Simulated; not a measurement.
# SiH3Cl (chlorosilane), step by step

Aim: energy and forces (SPW92/splines), then energy and forces (SPW92/cc-pVDZ-DK), then energy and gradient (SPW92/cc-pVTZ-DK), then energy and gradient (SPW92/x2c-TZVPall), then energy and forces (SPW92/ANO-RCC-VTZP) of SiH3Cl (chlorosilane). 

Program for the calculation: unnamed code.

**Experimental background.**

NIST CCCBDB quotes, for the gas: dipole moment 1.31 D.

How close the calculation comes is told below.

**1. The structure to begin with**

SiH3Cl: 5 atoms, total charge 0, spin state singlet. SMILES: `[SiH3]Cl`. Geometry: relaxed at PBE0-D4/def2-TZVP.

Bond lengths: Si1–Cl2 2.054 Å, Si1–H3 1.481 Å, Si1–H4 1.481 Å, Si1–H5 1.481 Å. Angles: Cl2–Si1–H3 108.5°, Cl2–Si1–H4 108.5°, Cl2–Si1–H5 108.5°, H3–Si1–H4 110.4°, H3–Si1–H5 110.4°, H4–Si1–H5 110.4°.

**2. Energy and gradient at SPW92/splines (scalar, accuracy low) (run 1)**

Contents of in.yaml:

```yaml
crystal:
  periodic: [false, false, false]
  atoms:
    - {symbol: Si, position_ang: [-0.112000, 0.018600, -0.030900]}
    - {symbol: Cl, position_ang: [1.838300, -0.513500, 0.329900]}
    - {symbol: H, position_ang: [-0.950900, -0.488300, 1.079100]}
    - {symbol: H, position_ang: [-0.534700, -0.585700, -1.314900]}
    - {symbol: H, position_ang: [-0.190800, 1.495400, -0.104700]}
basis:
  splines: {}
output: {forces: true}
accuracy: low
hamiltonian:
  xc: {name: SPW92}
  pseudopotentials: {relativity: scalar}
```

Command:

```console
$ dft run in.yaml --threads 1 --pin off --max-ram 2610MiB --events-out events.jsonl --progress --plain --runs-dir runs
```

Log:

```text
Warning: RAYON_NUM_THREADS=1 ignored (pool sized by the plan → 1); use --threads N
[... 14 lines left out ...]
Total energy: -20435.536144 eV
[... 4 lines left out ...]
Atom 4 at    -0.190800     1.495400    -0.104700 Å, force     0.000773     0.142541    -0.005649 eV/Å
```

Wall time 34 s (1 thread of Arm Neoverse V1, shared host); peak memory 0.97 GiB.

**3. Energy and gradient at SPW92/cc-pVDZ-DK (sfX2C) (run 2)**

Contents of run.yaml:

```yaml
basis:
  gaussian:
    orbitals: cc-pVDZ-DK.json
crystal:
  periodic: [false, false, false]
  atoms:
    - symbol: Si
      position_ang: [-0.112000, 0.018600, -0.030900]
    - symbol: Cl
      position_ang: [1.838300, -0.513500, 0.329900]
    - symbol: H
      position_ang: [-0.950900, -0.488300, 1.079100]
    - symbol: H
      position_ang: [-0.534700, -0.585700, -1.314900]
    - symbol: H
      position_ang: [-0.190800, 1.495400, -0.104700]
hamiltonian:
  xc: {name: SPW92}
  pseudopotentials: {relativity: scalar}
output: {forces: true, orbitals: {seedname: orbitals}}
```

The basis set cc-pVDZ-DK is read from a file made from the Basis Set Exchange's data (not shown).

Command:

```console
$ dft run run.yaml --threads 1 --pin off --max-ram 2610MiB --events-out events.jsonl --progress --plain --runs-dir runs
```

Log:

```text
Warning: RAYON_NUM_THREADS=1 ignored (pool sized by the plan → 1); use --threads N
Functional definition: SPW92
  name "SPW92"
  exchange = slater_x
  correlation = pw_c
504 factors; integrals over basis functions are off by at most 1.1e-3 eV
mean field evaluation 1: about -20430.5212 eV, gradient 1.3e1 eV
mean field evaluation 2: about -20430.9650 eV, gradient 8.3e0 eV
mean field evaluation 4: about -20431.1715 eV, gradient 2.7e-1 eV
mean field evaluation 8: about -20431.1682 eV, gradient 1.3e-2 eV
mean field -20431.16820569 eV, -750.8315828158 hartree, gradient 2.6e-5 eV, S^2 0.000000; 0 other end points of the search recorded, 0 dependent functions left out
the calculation of the forces begins
reference -20431.16823331 eV, -750.8315838309 hartree; 17, 17 occupied and 34, 34 virtual orbitals, 504 factors
Total energy: -20431.16823331 eV, -750.8315838309 hartree
Relativity: scalar
Atom 0 at    -0.112000     0.018600    -0.030900 Å, force    -0.084470     0.022453    -0.013856 eV/Å
Atom 1 at     1.838300    -0.513500     0.329900 Å, force     0.489959    -0.133589     0.090494 eV/Å
Atom 2 at    -0.950900    -0.488300     1.079100 Å, force    -0.255396    -0.156020     0.340968 eV/Å
Atom 3 at    -0.534700    -0.585700    -1.314900 Å, force    -0.128011    -0.186696    -0.395248 eV/Å
Atom 4 at    -0.190800     1.495400    -0.104700 Å, force    -0.022082     0.453852    -0.022358 eV/Å
Dipole moment:    -0.265790     0.072531    -0.049198 e Å
```

Run time: 0.85 s. Hardware: 1 thread of Arm Neoverse V1, shared host; peak memory 0.083 GiB.

**4. Energy and gradient at SPW92/cc-pVTZ-DK (sfX2C) (run 3)**

Contents of molecule.yaml:

```yaml
basis:
  gaussian: {orbitals: cc-pVTZ-DK}
crystal:
  periodic: [false, false, false]
  atoms:
    - {symbol: Si, position_ang: [-0.112000, 0.018600, -0.030900]}
    - {symbol: Cl, position_ang: [1.838300, -0.513500, 0.329900]}
    - {symbol: H, position_ang: [-0.950900, -0.488300, 1.079100]}
    - {symbol: H, position_ang: [-0.534700, -0.585700, -1.314900]}
    - {symbol: H, position_ang: [-0.190800, 1.495400, -0.104700]}
hamiltonian: {xc: {name: SPW92}, pseudopotentials: {relativity: scalar}}
output: {forces: true, orbitals: {seedname: orbitals}}
```

Command:

```console
$ dft run molecule.yaml --threads 1 --pin off --max-ram 2610MiB --events-out events.jsonl --progress --plain --runs-dir runs
```

Log:

```text
Warning: RAYON_NUM_THREADS=1 ignored (pool sized by the plan → 1); use --threads N
[... 4 set-up lines as earlier in the session ...]
727 factors; their error is unknown
mean field evaluation 1: about -20431.5448 eV, gradient 1.6e1 eV
mean field evaluation 2: about -20431.9691 eV, gradient 1.3e1 eV
mean field evaluation 4: about -20432.4377 eV, gradient 1.0e0 eV
mean field evaluation 8: about -20432.4043 eV, gradient 2.6e-2 eV
mean field -20432.40429955 eV, -750.8770084275 hartree, gradient 7.5e-5 eV, S^2 0.000000; 0 other end points of the search recorded, 0 dependent functions left out
the calculation of the forces begins
reference -20432.40433185 eV, -750.8770096144 hartree; 17, 17 occupied and 93, 93 virtual orbitals, 727 factors
Total energy: -20432.40433185 eV, -750.8770096144 hartree
Relativity: scalar
Atom 0 at    -0.112000     0.018600    -0.030900 Å, force     0.106049    -0.029507     0.021315 eV/Å
Atom 1 at     1.838300    -0.513500     0.329900 Å, force     0.066412    -0.018034     0.012142 eV/Å
Atom 2 at    -0.950900    -0.488300     1.079100 Å, force    -0.115142    -0.076840     0.164961 eV/Å
Atom 3 at    -0.534700    -0.585700    -1.314900 Å, force    -0.054174    -0.091985    -0.189056 eV/Å
Atom 4 at    -0.190800     1.495400    -0.104700 Å, force    -0.003145     0.216366    -0.009362 eV/Å
Dipole moment:    -0.251859     0.068732    -0.046625 e Å
```

It took 1.2 s on 1 thread of Arm Neoverse V1, shared host; peak memory 0.11 GiB.

**5. Energy and forces at SPW92/x2c-TZVPall (sfX2C) (run 4)**

Contents of job.yaml:

```yaml
crystal:
  periodic: [false, false, false]
  atoms:
    - {symbol: Si, position_ang: [-0.112000, 0.018600, -0.030900]}
    - {symbol: Cl, position_ang: [1.838300, -0.513500, 0.329900]}
    - {symbol: H, position_ang: [-0.950900, -0.488300, 1.079100]}
    - {symbol: H, position_ang: [-0.534700, -0.585700, -1.314900]}
    - {symbol: H, position_ang: [-0.190800, 1.495400, -0.104700]}
basis:
  gaussian: {orbitals: x2c-TZVPall.json}
hamiltonian: {xc: {name: SPW92}, pseudopotentials: {relativity: scalar}}
output: {forces: true, orbitals: {seedname: orbitals}}
```

The basis set x2c-TZVPall is read from a file made from the Basis Set Exchange's data (not shown).

Command:

```console
$ dft run job.yaml --threads 1 --pin off --max-ram 2610MiB --events-out events.jsonl --progress --plain --runs-dir runs
```

Log:

```text
Warning: RAYON_NUM_THREADS=1 ignored (pool sized by the plan → 1); use --threads N
[... 4 set-up lines as earlier in the session ...]
647 factors; their error is unknown
mean field evaluation 1: about -20431.3787 eV, gradient 1.6e1 eV
mean field evaluation 2: about -20431.7371 eV, gradient 1.4e1 eV
mean field evaluation 4: about -20432.3146 eV, gradient 1.3e0 eV
mean field evaluation 8: about -20432.3107 eV, gradient 6.3e-3 eV
mean field -20432.31074943 eV, -750.8735705239 hartree, gradient 6.5e-5 eV, S^2 0.000000; 0 other end points of the search recorded, 0 dependent functions left out
the calculation of the forces begins
reference -20432.31078008 eV, -750.8735716502 hartree; 17, 17 occupied and 75, 75 virtual orbitals, 647 factors
Total energy: -20432.31078008 eV, -750.8735716502 hartree
Relativity: scalar
Atom 0 at    -0.112000     0.018600    -0.030900 Å, force     0.258297    -0.071042     0.049468 eV/Å
Atom 1 at     1.838300    -0.513500     0.329900 Å, force    -0.103670     0.028369    -0.019323 eV/Å
Atom 2 at    -0.950900    -0.488300     1.079100 Å, force    -0.100388    -0.064331     0.139260 eV/Å
Atom 3 at    -0.534700    -0.585700    -1.314900 Å, force    -0.048769    -0.077285    -0.160947 eV/Å
Atom 4 at    -0.190800     1.495400    -0.104700 Å, force    -0.005470     0.184288    -0.008457 eV/Å
Dipole moment:    -0.237670     0.064860    -0.043997 e Å
```

Run time: 1 s. Hardware: 1 thread of Arm Neoverse V1, shared host; peak memory 0.098 GiB.

**6. Energy and gradient at SPW92/ANO-RCC-VTZP (sfX2C) (run 5)**

Contents of input.yaml:

```yaml
crystal:
  periodic: [false, false, false]
  atoms:
    - symbol: Si
      position_ang: [-0.112000, 0.018600, -0.030900]
    - symbol: Cl
      position_ang: [1.838300, -0.513500, 0.329900]
    - symbol: H
      position_ang: [-0.950900, -0.488300, 1.079100]
    - symbol: H
      position_ang: [-0.534700, -0.585700, -1.314900]
    - symbol: H
      position_ang: [-0.190800, 1.495400, -0.104700]
basis:
  gaussian: {orbitals: ANO-RCC-VTZP}
hamiltonian: {xc: {name: SPW92}, pseudopotentials: {relativity: scalar}}
output: {forces: true, orbitals: {seedname: orbitals}}
```

Command:

```console
$ dft run input.yaml --threads 1 --pin off --max-ram 2610MiB --events-out events.jsonl --progress --plain --runs-dir runs
```

Log:

```text
Warning: RAYON_NUM_THREADS=1 ignored (pool sized by the plan → 1); use --threads N
[... 4 set-up lines as earlier in the session ...]
851 factors; their error is unknown
mean field evaluation 1: about -20431.4450 eV, gradient 1.8e1 eV
mean field evaluation 2: about -20431.7334 eV, gradient 1.6e1 eV
mean field evaluation 4: about -20432.5686 eV, gradient 1.2e0 eV
mean field evaluation 8: about -20432.5504 eV, gradient 7.7e-3 eV
mean field -20432.55040473 eV, -750.8823776937 hartree, gradient 4.3e-5 eV, S^2 0.000000; 0 other end points of the search recorded, 0 dependent functions left out
the calculation of the forces begins
reference -20432.55044613 eV, -750.8823792150 hartree; 17, 17 occupied and 93, 93 virtual orbitals, 851 factors
Total energy: -20432.55044613 eV, -750.8823792150 hartree
Relativity: scalar
Atom 0 at    -0.112000     0.018600    -0.030900 Å, force     0.137726    -0.038137     0.027149 eV/Å
Atom 1 at     1.838300    -0.513500     0.329900 Å, force    -0.016447     0.004567    -0.003178 eV/Å
Atom 2 at    -0.950900    -0.488300     1.079100 Å, force    -0.088425    -0.066018     0.138761 eV/Å
Atom 3 at    -0.534700    -0.585700    -1.314900 Å, force    -0.037707    -0.078755    -0.156309 eV/Å
Atom 4 at    -0.190800     1.495400    -0.104700 Å, force     0.004852     0.178343    -0.006422 eV/Å
Dipole moment:    -0.253245     0.069110    -0.046879 e Å
```

Wall time 2.9 s (1 thread of Arm Neoverse V1, shared host); peak memory 0.14 GiB.

**7. Results**

| quantity | value |
| --- | --- |
| run 1, SPW92/splines: total energy | -750.99210 Eh |
| run 1, SPW92/splines: HOMO energy | -7.75 eV |
| run 1, SPW92/splines: LUMO energy | -1.43 eV |
| run 1, SPW92/splines: HOMO–LUMO gap | 6.32 eV |
| run 1, SPW92/splines: largest force on an atom | 0.246 eV/Å |
| run 2, SPW92/cc-pVDZ-DK: total energy | -750.83158 Eh |
| run 2, SPW92/cc-pVDZ-DK: dipole moment | 1.34 D |
| run 2, SPW92/cc-pVDZ-DK: HOMO energy | -7.53 eV |
| run 2, SPW92/cc-pVDZ-DK: LUMO energy | -0.98 eV |
| run 2, SPW92/cc-pVDZ-DK: HOMO–LUMO gap | 6.55 eV |
| run 2, SPW92/cc-pVDZ-DK: largest force on an atom | 0.516 eV/Å |
| run 3, SPW92/cc-pVTZ-DK: total energy | -750.87701 Eh |
| run 3, SPW92/cc-pVTZ-DK: dipole moment | 1.27 D |
| run 3, SPW92/cc-pVTZ-DK: HOMO energy | -7.71 eV |
| run 3, SPW92/cc-pVTZ-DK: LUMO energy | -1.21 eV |
| run 3, SPW92/cc-pVTZ-DK: HOMO–LUMO gap | 6.50 eV |
| run 3, SPW92/cc-pVTZ-DK: largest force on an atom | 0.217 eV/Å |
| run 4, SPW92/x2c-TZVPall: total energy | -750.87357 Eh |
| run 4, SPW92/x2c-TZVPall: dipole moment | 1.20 D |
| run 4, SPW92/x2c-TZVPall: HOMO energy | -7.69 eV |
| run 4, SPW92/x2c-TZVPall: LUMO energy | -1.19 eV |
| run 4, SPW92/x2c-TZVPall: HOMO–LUMO gap | 6.50 eV |
| run 4, SPW92/x2c-TZVPall: largest force on an atom | 0.272 eV/Å |
| run 5, SPW92/ANO-RCC-VTZP: total energy | -750.88238 Eh |
| run 5, SPW92/ANO-RCC-VTZP: dipole moment | 1.28 D |
| run 5, SPW92/ANO-RCC-VTZP: HOMO energy | -7.77 eV |

In words: The accuracy setting (run 1, SPW92/splines) is loose, so the last digits carry no meaning. The largest force (run 4, SPW92/x2c-TZVPall) is 0.27 eV/Å: the shape isn't a stationary point for this species at this level. The largest force (run 2, SPW92/cc-pVDZ-DK) is 0.52 eV/Å: the shape isn't a stationary point for this species at this level. Mulliken charges (run 2, SPW92/cc-pVDZ-DK) run from -0.17 on Cl2 to +0.14 on Si1; they depend strongly on the basis. Mulliken charges (run 5, SPW92/ANO-RCC-VTZP) run from -0.35 on Si1 to +0.16 on H4. At SPW92/ANO-RCC-VTZP: Experiment gives 1.31 D for the dipole moment (NIST CCCBDB), so the computed value is 0.03 D (2.2 %) too low.
